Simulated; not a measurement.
**AlSi (doublet): one geometry, many settings at distance Si1–Al2 = 1.907 Å**

What do other methods and options give for AlSi (doublet) at this geometry, and how long do they take?

Method: the settings change from run to run; program: unnamed code, Gaussian basis.

30 further runs of the same task are left out: 6 for a known fault of the program, 17 that didn't finish, 7 set aside as unsound or not needed.

**1. What is computed**

The geometry derives from a PBE0/def2-TZVP stationary point (not a proven minimum). One bond is set to the value named and the two fragments are kept rigid.

2 atoms, charge 0, spin multiplicity 2.

Atoms are counted from 1 here; the program's logs count them from 0.

Bond lengths: Si1–Al2 1.907 Å.

Coordinates:

```xyz
2
charge 0, multiplicity 2
Si    0.0000    0.0000    0.0000
Al    0.0000    0.0000    1.9070
```

**2. CASCI(7,5)/cc-pVDZ**

The input, in.yaml:

```yaml
crystal:
  periodic: [false, false, false]
  atoms:
    - {symbol: Si, position_ang: [0.000000, 0.000000, 0.000000]}
    - {symbol: Al, position_ang: [0.000000, 0.000000, 1.907000]}
basis:
  gaussian: {orbitals: cc-pVDZ}
magnetization: {spin_polarized: false, initial_magnetization: 1}
correlation: {active_space: {window: {electrons: 7, orbitals: 5}, fixed_orbitals: true}}
output: {forces: true}
```

Command:

```sh
$ dft run in.yaml --threads 1 --pin off --events-out ev --progress --plain --max-ram 2393MiB
```

The log of the run:

```text
Functional definition: HF
  name "HF"
  cite "Fock, Z. Phys. 61, 126 (1930) doi:10.1007/BF01340294"
  parent pbe
  exchange = exact_x
  correlation = 0
367 factors; integrals over basis functions are off by at most 1.0e-3 eV
mean field evaluation 1: about -14439.5092 eV, gradient 6.5e0 eV
mean field evaluation 2: about -14439.6504 eV, gradient 6.6e0 eV
mean field evaluation 4: about -14439.9523 eV, gradient 8.4e-1 eV
mean field evaluation 8: about -14439.9609 eV, gradient 5.5e-3 eV
mean field evaluation 16: about -14437.2102 eV, gradient 1.3e1 eV
mean field evaluation 32: about -14439.3947 eV, gradient 8.0e-4 eV
mean field evaluation 64: about -14439.8081 eV, gradient 9.0e-1 eV
mean field evaluation 96: about -14439.9493 eV, gradient 6.1e-1 eV
mean field evaluation 128: about -14439.0663 eV, gradient 5.3e0 eV
mean field -14439.96085581 eV, -530.6587736942 hartree, gradient 4.3e-6 eV, S^2 0.750000; 14 other end points of the search recorded, 0 dependent functions left out
reference -14439.96085581 eV, -530.6587736942 hartree; 14, 13 occupied and 22, 23 virtual orbitals, 367 factors
state -14440.57266681 eV, -530.6812573335 hartree
the calculation of the forces begins
Total energy: -14440.57266681 eV, -530.6812573335 hartree
Atom 0 at     0.000000     0.000000     0.000000 Å, force    -0.000000     0.000000    -8.447267 eV/Å
Atom 1 at     0.000000     0.000000     1.907000 Å, force     0.000000    -0.000000     8.447267 eV/Å
Dipole moment:     0.000000    -0.000000     0.348032 e Å
```

Wall time 1.7 s (1 thread of Arm Neoverse N1, shared host).

From the report: 13 determinants; active occupations 2.00, 2.00, 1.86, 1.00, 0.14.

**3. CASCI(5,5)/STO-3G**

The input, in.yaml:

```yaml
crystal:
  periodic: [false, false, false]
  atoms:
    - {symbol: Si, position_ang: [0.000000, 0.000000, 0.000000]}
    - {symbol: Al, position_ang: [0.000000, 0.000000, 1.907000]}
basis:
  gaussian: {orbitals: STO-3G}
magnetization: {spin_polarized: false, initial_magnetization: 1}
correlation: {active_space: {window: {electrons: 5, orbitals: 5}, fixed_orbitals: true, states: [{multiplicity: 2, weights: [1, 0.5]}]}}
accuracy: high
output: {forces: true}
```

The command is unchanged.

The log of the run (excerpt; [...] marks lines left out):

```text
Functional definition: HF
  name "HF"
  cite "Fock, Z. Phys. 61, 126 (1930) doi:10.1007/BF01340294"
  parent pbe
[...]
302 factors; integrals over basis functions are off by at most 5.0e-9 eV
[...]
mean field -14267.89868625 eV, -524.3356055908 hartree, gradient 1.2e-8 eV, S^2 0.750000; 14 other end points of the search recorded, 0 dependent functions left out
reference -14267.89868625 eV, -524.3356055908 hartree; 14, 13 occupied and 4, 5 virtual orbitals, 302 factors
state -14269.68508576 eV, -524.4012545617 hartree
state -14268.84605188 eV, -524.3704206354 hartree
[...]
Total energy: -14269.40540780 eV, -524.3909765862 hartree
Atom 0 at     0.000000     0.000000     0.000000 Å, force    -0.000000    -0.000000    -3.905585 eV/Å
Atom 1 at     0.000000     0.000000     1.907000 Å, force     0.000000    -0.000000     3.905585 eV/Å
Dipole moment:    -0.000000     0.000000     0.433558 e Å
```

Wall time 0.72 s (1 thread of Arm Neoverse N1, shared host).

From the report: 28 determinants; active occupations (of the averaged states) 1.90, 1.57, 1.32, 0.13, 0.08.

**4. CCSDT on ROHF/6-31G**

The input, in.yaml:

```yaml
crystal:
  periodic: [false, false, false]
  atoms:
    - {symbol: Si, position_ang: [0.000000, 0.000000, 0.000000]}
    - {symbol: Al, position_ang: [0.000000, 0.000000, 1.907000]}
basis:
  gaussian: {orbitals: 6-31G}
magnetization: {spin_polarized: false, initial_magnetization: 1}
correlation: {method: ccsdt, electrons: outside_noble_gas}
accuracy: high
scf: {lower_state_search: light}
```

The command is unchanged.

The log of the run (excerpt; [...] marks lines left out):

```text
Functional definition: HF
  name "HF"
  cite "Fock, Z. Phys. 61, 126 (1930) doi:10.1007/BF01340294"
  parent pbe
[...]
515 factors; integrals over basis functions are off by at most 3.1e-9 eV
[...]
mean field -14438.20870137 eV, -530.5943832060 hartree, gradient 3.5e-8 eV, S^2 0.750000; 11 other end points of the search recorded, 0 dependent functions left out
[...]
determinant -14438.20870137 eV, -530.5943832060 hartree, with singles and doubles -14441.14256760 eV, -530.7022008014 hartree
determinant -14437.61265610 eV, -530.5724789464 hartree, with singles and doubles -14439.94532221 eV, -530.6582028448 hartree
determinant -14436.65044303 eV, -530.5371182683 hartree, with singles and doubles -14438.66427732 eV, -530.6111253135 hartree
determinant -14435.96739054 eV, -530.5120165523 hartree, with singles and doubles -14438.85438494 eV, -530.6181116395 hartree
unrestricted determinant -14438.95501646 eV, -530.6218097797 hartree, S^2 1.8262
10 core orbitals not correlated: weight in the atoms' cores, before any rotation towards them, 1.000 or more for the frozen orbitals, at most 0.000 for the correlated occupied ones
reference -14438.20870137 eV, -530.5943832060 hartree; 4, 3 occupied and 12, 13 virtual orbitals, 515 factors
second order -2.38936621 eV of doubles, -0.00923667 eV of singles
cycle   1  -2.63206788 eV  change   -2.3e-1 eV  update   1.1e-1
[...]
cycle  37  -3.09298886 eV  change  -3.0e-10 eV  update  8.3e-10
Total energy: -14441.30169024 eV, -530.7080484503 hartree
```

Wall time 5 s (1 thread of Arm Neoverse N1, shared host).

From the report: correlation -3.0930 eV; T1 0.033; largest double amplitude 0.23.

**5. FCI/STO-3G**

The input, in.yaml:

```yaml
crystal:
  periodic: [false, false, false]
  atoms:
    - {symbol: Si, position_ang: [0.000000, 0.000000, 0.000000]}
    - {symbol: Al, position_ang: [0.000000, 0.000000, 1.907000]}
basis:
  gaussian: {orbitals: STO-3G, fitting: {mean_field: def2-universal-jkfit}}
magnetization: {spin_polarized: false, initial_magnetization: 1}
correlation: {method: fci, electrons: valence}
accuracy: high
scf: {lower_state_search: full}
```

The command is unchanged.

The log of the run (excerpt; [...] marks lines left out):

```text
Functional definition: HF
  name "HF"
  cite "Fock, Z. Phys. 61, 126 (1930) doi:10.1007/BF01340294"
  parent pbe
[...]
256 factors; integrals over basis functions are off by at most 7.5e-3 eV
[...]
mean field -14267.91226358 eV, -524.3361045484 hartree, gradient 5.0e-8 eV, S^2 0.750000; 19 other end points of the search recorded, 0 dependent functions left out
determinant -14267.91226358 eV, -524.3361045484 hartree, with singles and doubles -14270.70388813 eV, -524.4386948584 hartree
determinant -14267.47661859 eV, -524.3200948900 hartree, with singles and doubles -14269.58450191 eV, -524.3975581735 hartree
determinant -14266.79774948 eV, -524.2951469105 hartree, with singles and doubles -14268.28871312 eV, -524.3499388135 hartree
unrestricted determinant -14268.30983231 eV, -524.3507149298 hartree, S^2 1.5984
10 core orbitals not correlated: weight in the atoms' cores, before any rotation towards them, 0.999 or more for the frozen orbitals, at most 0.000 for the correlated occupied ones
reference -14267.91226358 eV, -524.3361045484 hartree; 4, 3 occupied and 4, 5 virtual orbitals, 256 factors
state -14270.87105107 eV, -524.4448379829 hartree
Total energy: -14270.87105107 eV, -524.4448379829 hartree
```

It took 1.5 s on 1 thread of Arm Neoverse N1, shared host.

From the report: 980 determinants, symmetry B2.

**6. MP2 on ROHF/cc-pVDZ**

The input, in.yaml:

```yaml
crystal:
  periodic: [false, false, false]
  atoms:
    - {symbol: Si, position_ang: [0.000000, 0.000000, 0.000000]}
    - {symbol: Al, position_ang: [0.000000, 0.000000, 1.907000]}
basis:
  gaussian: {orbitals: cc-pVDZ}
magnetization: {spin_polarized: false, initial_magnetization: 1}
correlation: {method: mp2, electrons: valence}
accuracy: high
scf: {lower_state_search: off}
output: {forces: true}
```

Same command.

The log of the run (excerpt; [...] marks lines left out):

```text
Functional definition: HF
  name "HF"
  cite "Fock, Z. Phys. 61, 126 (1930) doi:10.1007/BF01340294"
  parent pbe
[...]
696 factors; integrals over basis functions are off by at most 2.8e-9 eV
[...]
mean field -14439.96089438 eV, -530.6587751116 hartree, gradient 2.9e-8 eV, S^2 0.750000; 0 other end points of the search recorded, 0 dependent functions left out
10 core orbitals not correlated: weight in the atoms' cores, before any rotation towards them, 1.000 or more for the frozen orbitals, at most 0.000 for the correlated occupied ones
reference -14439.96089438 eV, -530.6587751116 hartree; 4, 3 occupied and 22, 23 virtual orbitals, 696 factors
second order -3.64716423 eV of doubles, -0.04737920 eV of singles
[...]
Total energy: -14443.65543781 eV, -530.7945470784 hartree
Atom 0 at     0.000000     0.000000     0.000000 Å, force     0.000000    -0.000000    -8.809111 eV/Å
Atom 1 at     0.000000     0.000000     1.907000 Å, force    -0.000000     0.000000     8.809111 eV/Å
Dipole moment:     0.000000     0.000000     0.341493 e Å
Checks for a lower state left out: starts, cluster_reference, orbital_swaps, neighbouring_geometries, increment
```

It took 1.9 s on 1 thread of Arm Neoverse N1, shared host.

**7. CISDT/cc-pVDZ**

in.yaml: that of step 6 with these lines changed.

```diff
@@ -8,5 +8,3 @@
 magnetization: {spin_polarized: false, initial_magnetization: 1}
-correlation: {method: mp2, electrons: valence}
-accuracy: high
+correlation: {active_space: {ras: {orbitals: [3, 1, 22], electrons: 7, max_holes: 3, max_particles: 3}, fixed_orbitals: true}}
 scf: {lower_state_search: off}
-output: {forces: true}
```

Same command.

The log of the run:

```text
Functional definition: HF
  name "HF"
  cite "Fock, Z. Phys. 61, 126 (1930) doi:10.1007/BF01340294"
  parent pbe
  exchange = exact_x
  correlation = 0
these checks for a lower state are left out or cut short: stability, starts, cluster_reference, orbital_swaps, neighbouring_geometries, increment
367 factors; integrals over basis functions are off by at most 1.0e-3 eV
mean field evaluation 1: about -14439.5092 eV, gradient 6.5e0 eV
mean field evaluation 2: about -14439.6504 eV, gradient 6.6e0 eV
mean field evaluation 4: about -14439.9523 eV, gradient 8.4e-1 eV
mean field evaluation 8: about -14439.9609 eV, gradient 5.5e-3 eV
mean field -14439.96085581 eV, -530.6587736942 hartree, gradient 4.3e-6 eV, S^2 0.750000; 0 other end points of the search recorded, 0 dependent functions left out
reference -14439.96085581 eV, -530.6587736942 hartree; 14, 13 occupied and 22, 23 virtual orbitals, 367 factors
state -14444.27960009 eV, -530.8174846190 hartree
Total energy: -14444.27960009 eV, -530.8174846190 hartree
Checks for a lower state left out: stability, starts, cluster_reference, orbital_swaps, neighbouring_geometries, increment
```

It took 5.5 s on 1 thread of Arm Neoverse N1, shared host.

From the report: 61,386 determinants.

**8. NEVPT2(3,6)/def2-mTZVP**

The input, in.yaml:

```yaml
crystal:
  periodic: [false, false, false]
  atoms:
    - {symbol: Si, position_ang: [0.000000, 0.000000, 0.000000]}
    - {symbol: Al, position_ang: [0.000000, 0.000000, 1.907000]}
basis:
  gaussian: {orbitals: def2-mTZVP, point_charges: [{charge: 1.00, position_ang: [4.461, 0.370, -0.775]}]}
magnetization: {spin_polarized: false, initial_magnetization: 1}
hamiltonian: {pseudopotentials: {relativity: none}}
correlation: {method: sc_nevpt2, electrons: valence, active_space: {window: {electrons: 3, orbitals: 6}, states: [{multiplicity: 2, weights: [0.5, 1, 1, 0.5]}, {multiplicity: 4, weights: [1]}], root: 2}}
output: {forces: true}
```

Same command.

The log of the run (excerpt; [...] marks lines left out):

```text
Functional definition: HF
  name "HF"
  cite "Fock, Z. Phys. 61, 126 (1930) doi:10.1007/BF01340294"
  parent pbe
[...]
630 factors; integrals over basis functions are off by at most 1.5e-7 eV
[...]
mean field -14440.35383911 eV, -530.6732155638 hartree, gradient 4.0e-6 eV, S^2 0.750000; 11 other end points of the search recorded, 0 dependent functions left out
reference -14440.35383911 eV, -530.6732155638 hartree; 14, 13 occupied and 30, 31 virtual orbitals, 630 factors
state -14440.78832026 eV, -530.6891824515 hartree
state -14440.56628084 eV, -530.6810226533 hartree
state -14440.20804795 eV, -530.6678578376 hartree
state -14440.13236766 eV, -530.6650766382 hartree
state -14440.78832026 eV, -530.6891824515 hartree; corrected -14443.76025892 eV, -530.7983991831 hartree
state -14440.56628084 eV, -530.6810226533 hartree; corrected -14443.57506024 eV, -530.7915932569 hartree
state -14440.20804795 eV, -530.6678578376 hartree; corrected -14442.97374449 eV, -530.7694953110 hartree
state -14440.13236766 eV, -530.6650766382 hartree; corrected -14442.80353332 eV, -530.7632401657 hartree
state -14441.14669317 eV, -530.7023524134 hartree
state -14441.14669317 eV, -530.7023524134 hartree; corrected -14443.73129497 eV, -530.7973347776 hartree
[...]
Total energy: -14442.97374449 eV, -530.7694953110 hartree
Atom 0 at     0.000000     0.000000     0.000000 Å, force     0.283078     0.023479   -11.126277 eV/Å
Atom 1 at     0.000000     0.000000     1.907000 Å, force    -0.176414    -0.014632    11.183160 eV/Å
Dipole moment:    -0.213155    -0.017679     0.589745 e Å
```

Run time: 6 s. Hardware: 1 thread of Arm Neoverse N1, shared host.

From the report: 90 determinants; active occupations (of the averaged states) 1.17, 1.15, 0.63, 0.02, 0.02, 0.00.

**9. NEVPT4(SD)(1,8)/cc-pVDZ**

The input, in.yaml:

```yaml
crystal:
  periodic: [false, false, false]
  atoms:
    - {symbol: Si, position_ang: [0.000000, 0.000000, 0.000000]}
    - {symbol: Al, position_ang: [0.000000, 0.000000, 1.907000]}
basis:
  gaussian: {orbitals: cc-pVDZ}
magnetization: {spin_polarized: false, initial_magnetization: 1}
correlation: {method: fic_nevpt4_sd, electrons: outside_noble_gas, active_space: {window: {electrons: 1, orbitals: 8}}}
accuracy: high
```

The command is unchanged.

The log of the run (excerpt; [...] marks lines left out):

```text
Functional definition: HF
  name "HF"
  cite "Fock, Z. Phys. 61, 126 (1930) doi:10.1007/BF01340294"
  parent pbe
[...]
696 factors; integrals over basis functions are off by at most 2.8e-9 eV
[...]
mean field -14439.96089438 eV, -530.6587751116 hartree, gradient 2.9e-8 eV, S^2 0.750000; 14 other end points of the search recorded, 0 dependent functions left out
reference -14439.96089438 eV, -530.6587751116 hartree; 14, 13 occupied and 22, 23 virtual orbitals, 696 factors
state -14439.96089438 eV, -530.6587751116 hartree
state -14439.96089438 eV, -530.6587751116 hartree; corrected -14444.34893406 eV, -530.8200325955 hartree
WARN: 7 active orbitals are nearly empty or full. The corrections depend on them more than the energy does, and are more stable in an active space without them
Total energy: -14444.34893406 eV, -530.8200325955 hartree
```

Wall time 11 s (1 thread of Arm Neoverse N1, shared host).

From the report: 3 determinants; active occupations 1.00, 0.00, 0.00, 0.00, 0.00, 0.00, 0.00, 0.00. The report marks this result as in doubt.

**10. CCSD on ROHF/6-31++G****

The input, in.yaml:

```yaml
crystal:
  periodic: [false, false, false]
  atoms:
    - {symbol: Si, position_ang: [0.000000, 0.000000, 0.000000]}
    - {symbol: Al, position_ang: [0.000000, 0.000000, 1.907000]}
basis:
  gaussian: {orbitals: "6-31++G**"}
magnetization: {spin_polarized: false, initial_magnetization: 1}
correlation: {method: ccsd, electrons: all}
```

Launched as before.

The log of the run (excerpt; [...] marks lines left out):

```text
Functional definition: HF
  name "HF"
  cite "Fock, Z. Phys. 61, 126 (1930) doi:10.1007/BF01340294"
  parent pbe
[...]
372 factors; integrals over basis functions are off by at most 8.6e-4 eV
[...]
mean field -14439.15017473 eV, -530.6289817137 hartree, gradient 3.6e-6 eV, S^2 0.750000; 15 other end points of the search recorded, 0 dependent functions left out
[...]
determinant -14439.15017473 eV, -530.6289817137 hartree, with singles and doubles -14444.00502911 eV, -530.8073943215 hartree
determinant -14438.58122176 eV, -530.6080730777 hartree, with singles and doubles -14442.99912779 eV, -530.7704281300 hartree
determinant -14437.68888454 eV, -530.5752802897 hartree, with singles and doubles -14441.97898130 eV, -530.7329384377 hartree
determinant -14436.78457533 eV, -530.5420475394 hartree, with singles and doubles -14441.58158455 eV, -530.7183343765 hartree
unrestricted determinant -14439.99608749 eV, -530.6600684344 hartree, S^2 1.8501
reference -14439.15017473 eV, -530.6289817137 hartree; 14, 13 occupied and 32, 33 virtual orbitals, 372 factors
second order -4.22195776 eV of doubles, -0.03922130 eV of singles
cycle   1  -4.85462969 eV  change    2.2e-4 eV  update   1.8e-3
[...]
cycle   8  -4.85529219 eV  change    9.1e-6 eV  update   1.7e-5
Total energy: -14444.00546691 eV, -530.8074104105 hartree
```

Wall time 17 s (1 thread of Arm Neoverse N1, shared host).

From the report: correlation -4.8553 eV; T1 0.016; largest double amplitude 0.16.

**11. The runs in one table**

Where basis and cores are those of an earlier FCI/cc-pVDZ run (-14444.6445 eV), and the state is the same kind, the miss against it is given. † marks a result that the program doubts.

```
                                                                       level         correlated  functions  energy (eV)  from FCI (meV)    time
                                                          CASCI(7,5)/cc-pVDZ                            36  -14440.5727          4071.8   1.7 s
                                  CASCI(5,5)/STO-3G (mean of several states)                            18  -14269.4054                  0.72 s
                                                         CCSDT on ROHF/6-31G  outside noble gas         26  -14441.3017                     5 s
                                                                  FCI/STO-3G            valence         18  -14270.8711                   1.5 s
                                                         MP2 on ROHF/cc-pVDZ            valence         36  -14443.6554           989.1   1.9 s
                                                               CISDT/cc-pVDZ  outside noble gas         36  -14444.2796           364.9   5.5 s
NEVPT2(3,6)/def2-mTZVP (excited root 2 of an average, beside a point charge)            valence         44  -14442.9737                     6 s
                                                   NEVPT4(SD)(1,8)/cc-pVDZ †  outside noble gas         36  -14444.3489           295.6    11 s
                                                      CCSD on ROHF/6-31++G**                all         46  -14444.0055                    17 s
```

**12. Summary of results**

| quantity | value |
| --- | --- |
| runs | 9 |
| quickest | CASCI(5,5)/STO-3G (mean of several states), 0.72 s |
| slowest | CCSD on ROHF/6-31++G**, 17 s |

In words: Total energies in different bases, with other cores or another treatment of relativity can't be set against each other. CCSD on ROHF/6-31++G** took 23 times as long as CASCI(5,5)/STO-3G (mean of several states); the jobs differ in more than the method. Among the correlated runs with a miss given, it spans +296 to +989 meV. Hartree-Fock, CASSCF and CASCI lack dynamic correlation by design.
